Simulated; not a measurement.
In plane-wave PAW HSE06, La₂O₃ in the La2O3 or Ni2Al3 type structure (P-3m1) relaxes to a = 3.919 Å, c = 6.138 Å. O on 1a has 6 nearest neighbours from 2.73 Å (octahedral); O on 2d has 4 nearest neighbours from 2.36 Å (tetrahedral).

The Kohn–Sham gap is 5.28 eV (indirect). The valence maximum lies on the H–A line, 25 % of the way from H and the conduction minimum at K (2 equivalent valleys).

An equation-of-state fit gives a bulk modulus of 117 GPa.

Measured, for comparison: gap (eV) 5.50 [optical gap; temperature not stated; phase assumed; as given in arXiv:1208.0503] against 5.28 (no spin–orbit coupling); a (Å) 3.934 [room temperature; 300 K; as given in Juan A. Santana, Jaron T. Krogel, Paul R. C. Kent et al., The Journal of Chemical Physics (2016), arXiv:1608.06321] against 3.919; c (Å) 6.130 [temperature not stated; as given in arXiv:1107.4261] against 6.138. The calculation is for a static lattice.

The HSE06 relaxation kept the symmetry of its start. The hybrid was solved on a coarse mesh, the path and, where they were found, the r²SCAN edge points; its band edges are the extreme levels among these. Spin–orbit coupling is left out wherever it is not named.

Potentials: the later of the program's two PAW sets.
